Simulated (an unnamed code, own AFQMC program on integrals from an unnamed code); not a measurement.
# BSiH₂ (doublet): AFQMC on the coupled-cluster ladder at scale of all distances = 0.895, cc-pVDZ, part 2 of 2

unnamed code, Gaussian basis, and an in-house AFQMC program on its integrals; all values are calculated; cc-pVDZ, frozen cores.

## (10) Phaseless AFQMC, CISD trial on UHF

It reads the integrals that the CCSD(T) run on this determinant wrote.

Command:

```sh
$ afqmc ham --method phaseless --trial cisd --walkers 60 --populations 1 --least-time 40 --time-step 0.005 --steps-per-block 50 --equilibration-blocks 28 --max-blocks 300 --target-error 0.00036 --factor-cut 1e-05 --start spin_pure --seed 6007 --release-times 0.24,0.51,0.99,1.62,2.4 --release-step 0.03 --release-every 4 --taylor-order 6
```

The log of the run:

```text
orbitals 36  electrons 5 4  factors 281 of 402
reference energy -314.56659085 Eh
CCSD correlation -0.18608794 Eh in 20 cycles, weight of the determinant in the CISD state 0.7222
energy of the start -314.732316 Eh
 block  time / (1/Eh)  mean weight  energy / Eh
     1     0.250  1.0016  -314.738278
     2     0.500  1.0016  -314.743926
     3     0.750  1.0001  -314.748640
     4     1.000  0.9988  -314.755714
     5     1.250  1.0001  -314.757900
     6     1.500  1.0010  -314.757319
     7     1.750  0.9987  -314.755077
     8     2.000  1.0007  -314.758276
     9     2.250  1.0014  -314.754088
    10     2.500  0.9997  -314.756743
    17     4.250  1.0011  -314.754885
    25     6.250  0.9983  -314.757375
    33     8.250  1.0023  -314.757198
    41    10.250  1.0009  -314.758832
    49    12.250  0.9999  -314.768929
    57    14.250  1.0006  -314.755758
    65    16.250  0.9977  -314.763265
    73    18.250  1.0002  -314.755390
    81    20.250  1.0005  -314.756274
    89    22.250  1.0019  -314.759754
    97    24.250  1.0003  -314.756756
   105    26.250  0.9988  -314.754847
   113    28.250  0.9993  -314.760398
   121    30.250  1.0014  -314.767932
   129    32.250  1.0001  -314.766610
   137    34.250  0.9992  -314.765204
   145    36.250  1.0031  -314.760136
   153    38.250  0.9992  -314.766509
   161    40.250  1.0008  -314.756022
   169    42.250  0.9954  -314.759231
   177    44.250  0.9992  -314.764559
   185    46.250  1.0007  -314.759475
   193    48.250  1.0020  -314.765844
   201    50.250  0.9969  -314.778289
   209    52.250  0.9996  -314.761945
   217    54.250  0.9995  -314.761862
   225    56.250  1.0010  -314.767006
   233    58.250  0.9994  -314.764641
   241    60.250  0.9997  -314.758187
   249    62.250  1.0006  -314.757652
   257    64.250  0.9985  -314.764832
   265    66.250  0.9992  -314.764757
   273    68.250  1.0002  -314.756793
   281    70.250  0.9972  -314.761676
   289    72.250  0.9989  -314.757199
   297    74.250  0.9990  -314.762271
   305    76.250  1.0007  -314.762502
   313    78.250  0.9991  -314.773037
   321    80.250  1.0012  -314.766465
blocks merged  error / Eh  count
     1  0.000296  300
     2  0.000395  150
     4  0.000511  75
     8  0.000638  37
    16  0.000720  18
    32  0.000909  9
released: time / (1/Eh)  energy / Eh  error  mean overlap
  0.24  -314.762647  0.000549  0.9982
  0.51  -314.762586  0.000445  0.9980
  0.99  -314.762872  0.000579  0.9962
  1.62  -314.763511  0.000587  1.0093
  2.40  -314.763987  0.000707  1.0037
energy -314.761815 +/- 0.000720 Eh
```

Hardware: 1 thread of Arm Neoverse V2, shared host.

Energy -8565.1053 ± 0.0196 eV. Caveats: constraint bias not in the error; error above the target. The error still grows with block length (0.0174 to 0.0247 eV), so the bar may be too small.

## (11) CCSD(T) on ROHF

Contents of in.yaml:

```yaml
crystal:
  periodic: [false, false, false]
  atoms:
    - {symbol: Si, position_ang: [-0.076076, 0.000000, 0.442388]}
    - {symbol: B, position_ang: [0.079183, -0.000001, -1.299411]}
    - {symbol: H, position_ang: [0.635248, -1.080120, 0.805237]}
    - {symbol: H, position_ang: [0.635248, 1.080121, 0.805235]}
basis:
  gaussian: {orbitals: cc-pVDZ}
magnetization: {spin_polarized: false, initial_magnetization: 1}
correlation: {method: ccsd_t, electrons: outside_noble_gas, hamiltonian_folder: ham}
```

Command:

```sh
$ dft run in.yaml --threads 1 --pin off --events-out ev --progress --plain --max-ram 1382MiB
```

The log of the run (excerpt; [...] marks lines left out):

```text
Functional definition: HF
  name "HF"
  cite "Fock, Z. Phys. 61, 126 (1930) doi:10.1007/BF01340294"
  parent pbe
[...]
402 factors; integrals over basis functions are off by at most 8.5e-4 eV
[...]
mean field -8559.62372062 eV, -314.5603698114 hartree, gradient 2.9e-6 eV, S^2 0.750000; 1 other end points of the search recorded, 0 dependent functions left out
[...]
unrestricted determinant -8560.03065519 eV, -314.5753243812 hartree, S^2 1.3159
6 core orbitals not correlated: weight in the atoms' cores, before any rotation towards them, 1.000 or more for the frozen orbitals, at most 0.000 for the correlated occupied ones
reference -8559.62372062 eV, -314.5603698114 hartree; 5, 4 occupied and 31, 32 virtual orbitals, 402 factors
second order -4.21983265 eV of doubles, -0.03924491 eV of singles
cycle   1  -4.89993853 eV  change   -6.4e-1 eV  update   8.7e-2
[...]
cycle  16  -5.26630981 eV  change   -2.7e-6 eV  update   8.0e-6
perturbative correction -0.23301780 eV, -0.0085632463 hartree
Total energy: -8565.12304823 eV, -314.7624663737 hartree
```

Run time: 1.8 s. Hardware: 1 thread of Arm Neoverse V2, shared host.

From the report: correlation -5.4993 eV; T1 0.036; largest double amplitude 0.13.

This run also writes the integrals to the folder ham.

## (12) CCSDT(Q) on ROHF

Edit in.yaml of step 11 so:

```diff
@@ -10,2 +10,2 @@
 magnetization: {spin_polarized: false, initial_magnetization: 1}
-correlation: {method: ccsd_t, electrons: outside_noble_gas, hamiltonian_folder: ham}
+correlation: {method: ccsdt_q, electrons: outside_noble_gas}
```

Same command.

The log of the run (excerpt; [...] marks lines left out):

```text
Functional definition: HF
  name "HF"
  cite "Fock, Z. Phys. 61, 126 (1930) doi:10.1007/BF01340294"
  parent pbe
[...]
808 factors; integrals over basis functions are off by at most 1.7e-7 eV
[...]
mean field -8559.62376082 eV, -314.5603712887 hartree, gradient 2.1e-6 eV, S^2 0.750000; 1 other end points of the search recorded, 0 dependent functions left out
[...]
unrestricted determinant -8560.03070032 eV, -314.5753260396 hartree, S^2 1.3159
6 core orbitals not correlated: weight in the atoms' cores, before any rotation towards them, 1.000 or more for the frozen orbitals, at most 0.000 for the correlated occupied ones
reference -8559.62376082 eV, -314.5603712887 hartree; 5, 4 occupied and 31, 32 virtual orbitals, 808 factors
second order -4.21985677 eV of doubles, -0.03924498 eV of singles
cycle   1  -4.89993275 eV  change   -6.4e-1 eV  update   9.8e-2
[...]
cycle  23  -5.54396846 eV  change   -1.6e-8 eV  update   1.1e-6
perturbative correction -0.01442430 eV, -0.0005300833 hartree
Total energy: -8565.18215358 eV, -314.7646384552 hartree
```

It took 15 s on 1 thread of Arm Neoverse V2, shared host; peak memory 0.29 GiB.

From the report: correlation -5.5584 eV; T1 0.036; largest double amplitude 0.15.

## (13) Phaseless AFQMC, CISD trial on ROHF

It reads the integrals that the CCSD(T) run on this determinant wrote.

Command:

```sh
$ afqmc ham --method phaseless --trial cisd --walkers 60 --populations 1 --least-time 40 --time-step 0.005 --steps-per-block 50 --equilibration-blocks 28 --max-blocks 300 --target-error 0.00036 --factor-cut 1e-05 --start spin_pure --seed 6007 --release-times 0.24,0.51,0.99,1.62,2.4 --release-step 0.03 --release-every 4 --taylor-order 6
```

The log of the run:

```text
orbitals 36  electrons 5 4  factors 281 of 402
reference energy -314.56036981 Eh
CCSD correlation -0.19353283 Eh in 18 cycles, weight of the determinant in the CISD state 0.8454
energy of the start -314.753903 Eh
 block  time / (1/Eh)  mean weight  energy / Eh
     1     0.250  1.0013  -314.751653
     2     0.500  1.0020  -314.752306
     3     0.750  0.9993  -314.754497
     4     1.000  0.9986  -314.758935
     5     1.250  1.0000  -314.762160
     6     1.500  1.0004  -314.761108
     7     1.750  0.9982  -314.761644
     8     2.000  1.0003  -314.763283
     9     2.250  1.0023  -314.759773
    10     2.500  0.9989  -314.759428
    17     4.250  1.0008  -314.760889
    25     6.250  0.9985  -314.765198
    33     8.250  1.0024  -314.759747
    41    10.250  1.0017  -314.763467
    49    12.250  0.9986  -314.762866
    57    14.250  1.0001  -314.760898
    65    16.250  0.9980  -314.765259
    73    18.250  0.9996  -314.761213
    81    20.250  1.0011  -314.757591
    89    22.250  1.0015  -314.763923
    97    24.250  1.0004  -314.763935
   105    26.250  0.9995  -314.758352
   113    28.250  1.0001  -314.760425
   121    30.250  1.0016  -314.764809
   129    32.250  1.0000  -314.759732
   137    34.250  0.9994  -314.757632
   145    36.250  1.0029  -314.765496
   153    38.250  0.9992  -314.772886
   161    40.250  1.0013  -314.755874
   169    42.250  0.9968  -314.763920
   177    44.250  0.9996  -314.762704
   185    46.250  1.0002  -314.757537
   193    48.250  1.0014  -314.761277
   201    50.250  0.9970  -314.762933
   209    52.250  1.0002  -314.762973
   217    54.250  0.9992  -314.767284
   225    56.250  1.0013  -314.761467
   233    58.250  1.0000  -314.758630
   241    60.250  0.9989  -314.760362
   249    62.250  1.0008  -314.762159
   257    64.250  0.9991  -314.765712
   265    66.250  1.0000  -314.761485
   273    68.250  0.9997  -314.758994
   281    70.250  0.9975  -314.763826
   289    72.250  0.9996  -314.761275
   297    74.250  0.9993  -314.770559
   305    76.250  0.9996  -314.763235
   313    78.250  0.9990  -314.770349
   321    80.250  1.0012  -314.768694
blocks merged  error / Eh  count
     1  0.000247  300
     2  0.000320  150
     4  0.000394  75
     8  0.000473  37
    16  0.000493  18
    32  0.000633  9
released: time / (1/Eh)  energy / Eh  error  mean overlap
  0.24  -314.763351  0.000499  0.9995
  0.51  -314.763615  0.000454  0.9935
  0.99  -314.763464  0.000468  0.9959
  1.62  -314.764287  0.000460  1.0005
  2.40  -314.764140  0.000624  1.0209
energy -314.762979 +/- 0.000493 Eh
```

Energy -8565.1370 ± 0.0134 eV. Caveats: constraint bias not in the error.

## (14) AFQMC on the ladder

On the UHF determinant, counted from CCSDT(Q) (a yardstick, not exact):

```csv
level,energy (eV),from CCSDT(Q) (meV),statistical error (meV)
HF,-8559.7930,+5394.0,
MP2,-8563.4589,+1728.0,
CCSD,-8564.8567,+330.3,
CCSD(T),-8565.0922,+94.8,
CCSDT(Q),-8565.1870,0.0,
"Phaseless AFQMC, CISD trial, step 0.005, 60 walkers",-8565.1053,+81.6,19.6
```

On the ROHF determinant, counted from CCSDT(Q) (a yardstick, not exact):

```csv
level,energy (eV),from CCSDT(Q) (meV),statistical error (meV)
HF,-8559.6237,+5558.4,
MP2,-8563.8828,+1299.4,
CCSD,-8564.8900,+292.1,
CCSD(T),-8565.1230,+59.1,
CCSDT(Q),-8565.1822,0.0,
"Phaseless AFQMC, CISD trial, step 0.005, 60 walkers",-8565.1370,+45.2,13.4
```

The functionals' totals stand on their own zeros and serve differences with other points: PBE -8574.857 eV; r2SCAN -8578.983 eV; PBE0 -8575.765 eV; B3LYP -8580.857 eV; wB97M-V -8578.963 eV; B2PLYP -8575.743 eV.

## (15) Outcome

The summary covers parts 1 to 2.

```
                                         quantity             value
                     CCSD(T) on UHF from CCSDT(Q)         +94.8 meV
 Phaseless AFQMC, CISD trial on UHF from CCSDT(Q)  +81.6 ± 19.6 meV
                    CCSD(T) on ROHF from CCSDT(Q)         +59.1 meV
Phaseless AFQMC, CISD trial on ROHF from CCSDT(Q)  +45.2 ± 13.4 meV
```

What this shows: On UHF the phaseless walk with the CISD trial lies +81.6 meV from CCSDT(Q), 4 times its error bar. On ROHF the phaseless walk with the CISD trial lies +45.2 meV from CCSDT(Q), 3 times its error bar. Error bars are statistical and leave out the constraint, the time step and what remains of the start.
